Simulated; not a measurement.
Problem. Pt (fcc (Cu type), Fm-3m) is relaxed with DFT-r²SCAN with PAW potentials. What lattice parameters of the conventional cell result?

Solution. a = 3.940 Å.

Measured, for comparison: a (Å) 3.913 [static lattice; 0 K; as given in Daniel Mejia-Rodriguez, S. B. Trickey, Physical review. B. (2018), arXiv:1807.09216] against 3.940. The calculation is for a static lattice.

The r²SCAN relaxation kept the symmetry of its start. The run is not spin-polarised. Spin–orbit coupling is left out wherever it is not named.

Potentials: the later of the program's two PAW sets.
